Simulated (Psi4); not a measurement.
# H2CO (formaldehyde): HF/3-21G

Aim: the energy change on altering one bond length of H2CO (formaldehyde) at HF/3-21G, from 2 runs. 

The calculation is run with Psi4 1.11.

**Measured values to compare with.**

NIST CCCBDB quotes, for the gas: dipole moment 2.33 D.

How close the calculation comes is told below.

## Step 1: The system as given

H2CO has 4 atoms, charge 0, and is taken as a singlet. As SMILES, `C=O`. The coordinates come from a PBE0-D4/def2-TZVP relaxation.

Bond lengths: C1–O2 1.195 Å, C1–H3 1.109 Å, C1–H4 1.109 Å. Angles: O2–C1–H3 122.0°, O2–C1–H4 122.0°, H3–C1–H4 116.0°.

## Step 2: The energy at HF/3-21G

input.inp

```
memory 1600 MB

molecule {
  0 1
  C     -0.002800    -0.002200    -0.003300
  O      0.692000     0.544400     0.801300
  H     -0.544800     0.559700    -0.790500
  H     -0.144300    -1.101900    -0.007500
  symmetry c1
  no_reorient
  no_com
}

set puream true
set e_convergence 1e-09
set d_convergence 1e-08
set scf_type pk

energy_value, wavefunction = energy('hf/3-21G', return_wfn=True)
oeprop(wavefunction, 'DIPOLE', 'MULLIKEN_CHARGES', 'MAYER_INDICES')
print_variables()
```

Run with:

```
$ psi4 -i input.inp -o input.out -n 1
```

input.out:

```text
[...]
  Running in c1 symmetry.
[...]
  Nuclear repulsion =   31.458073186441517
[...]
  Multiplicity = 1
[...]
  Nalpha       = 8
  Nbeta        = 8
[...]
    Number of basis functions: 22
[...]
   @RHF iter   1:  -113.15984659110772   -6.02147e-01   1.63800e-02 DIIS/ADIIS
[...]
   @RHF iter  11:  -113.22076335998716    5.68434e-14   1.75456e-09 DIIS
[...]
    Orbital Energies [Eh]
    ---------------------
    Doubly Occupied:
       1A    -20.484274     2A    -11.285676     3A     -1.427212
       4A     -0.858771     5A     -0.697666     6A     -0.639110
       7A     -0.532768     8A     -0.429211
[...]
  @RHF Final Energy:  -113.22076335998716
   => Energetics <=
    Nuclear Repulsion Energy =             31.4580731864415171
    One-Electron Energy =                -216.6482997462456126
    Two-Electron Energy =                  71.9694631998169427
    Total Energy =                       -113.2207633599871599
[...]
 Multipole Moments:
 ------------------------------------------------------------------------------------
     Multipole            Electronic (a.u.)      Nuclear  (a.u.)        Total (a.u.)
 ------------------------------------------------------------------------------------
 L = 1.  Multiply by 2.5417464519 to convert [e a0] to [Debye]
 Dipole X            :         -9.7207500            9.1275662           -0.5931838
 Dipole Y            :         -7.6471861            7.1805813           -0.4666048
 Dipole Z            :        -11.2553994           10.5684823           -0.6869170
 Magnitude           :                                                    1.0205107
[...]
  Mulliken Charges: (a.u.)
   Center  Symbol    Alpha    Beta     Spin     Total
       1     C     2.92925  2.92925  0.00000  0.14150
       2     O     4.24016  4.24016  0.00000 -0.48031
       3     H     0.41529  0.41529  0.00000  0.16942
       4     H     0.41531  0.41531  0.00000  0.16939
   Total alpha =  8.00000, Total beta =  8.00000, Total charge =  0.00000
  Mayer Bond Indices:
[...]
```

It took 1.3 s on 1 thread of AMD EPYC 9B14 (Zen 4), shared host; peak memory 0.18 GiB.

## Step 3: The distorted shape at the same level

ch2o.py

```python
import psi4

psi4.set_memory('1600 MB')
psi4.set_num_threads(1)
psi4.core.set_output_file('ch2o.out', False)

geom = psi4.geometry("""
0 1
C
O 1 1.195366
H 1 1.4413 2 122.02728
H 1 1.108774 2 122.0224 3 -179.9963
units angstrom
symmetry c1
""")

psi4.set_options({
    'basis': '3-21G',
    'puream': True,
    'e_convergence': 1e-09,
    'd_convergence': 1e-08,
    'scf_type': 'pk',
})

E, wfn = psi4.energy("scf", molecule=geom, return_wfn=True)
print(f'total energy {E:.8f} hartree = {E * 27.211386:.5f} eV')
```

Run with:

```
$ python ch2o.py
```

ch2o.out:

```text
[...]
  Running in c1 symmetry.
[...]
  Nuclear repulsion =   30.492682790318529
[...]
  Multiplicity = 1
[...]
  Nalpha       = 8
  Nbeta        = 8
[...]
    Number of basis functions: 22
[...]
   @RHF iter   1:  -113.11284387805027   -7.19984e-01   1.69769e-02 DIIS/ADIIS
[...]
   @RHF iter  11:  -113.17831153948534   -5.40012e-13   3.49943e-09 DIIS
[...]
    Orbital Energies [Eh]
    ---------------------
    Doubly Occupied:
       1A    -20.500048     2A    -11.322785     3A     -1.439958
       4A     -0.835148     5A     -0.673363     6A     -0.629452
       7A     -0.544617     8A     -0.410375
[...]
  @RHF Final Energy:  -113.17831153948534
   => Energetics <=
    Nuclear Repulsion Energy =             30.4926827903185291
    One-Electron Energy =                -214.6304994218779711
    Two-Electron Energy =                  70.9595050920741102
    Total Energy =                       -113.1783115394853354
[...]
 Multipole Moments:
 ------------------------------------------------------------------------------------
     Multipole            Electronic (a.u.)      Nuclear  (a.u.)        Total (a.u.)
 ------------------------------------------------------------------------------------
 L = 1.  Multiply by 2.5417464519 to convert [e a0] to [Debye]
 Dipole X            :          0.0000379           -0.0000531           -0.0000152
 Dipole Y            :         -0.4270369            0.2464459           -0.1805909
 Dipole Z            :          1.4337848           -2.3742034           -0.9404186
 Magnitude           :                                                    0.9576013
[...]
```

On the terminal:

```text
total energy -113.17831154 hartree = -3079.73872 eV
```

Wall time 1.3 s (1 thread of AMD EPYC 9B14 (Zen 4), shared host); peak memory 0.18 GiB.

## Step 4: Summary of results

At HF/3-21G:

| quantity | value |
| --- | --- |
| first shape: total energy | -113.22076 Eh |
| first shape: dipole moment | 2.59 D |
| first shape: HOMO energy | -11.68 eV |
| first shape: LUMO energy | 4.10 eV |
| first shape: HOMO–LUMO gap | 15.78 eV |
| distorted shape: total energy | -113.17831 Eh |
| distorted shape: dipole moment | 2.43 D |
| distorted shape: HOMO energy | -11.17 eV |
| distorted shape: LUMO energy | 3.92 eV |
| distorted shape: HOMO–LUMO gap | 15.09 eV |
| energy change with the C1–H3 bond stretched from 1.109 to 1.441 Å | 1.155 eV |

**Reading.** With the C1–H3 bond stretched from 1.109 to 1.441 Å the energy rises by 1.16 eV (111 kJ/mol). The first shape isn't relaxed at this level, so the change isn't measured from a minimum. Mulliken charges (first shape) run from -0.48 on O2 to +0.17 on H3. Experiment gives 2.33 D for the dipole moment (NIST CCCBDB), so the computed value is 0.26 D (11 %) too high.
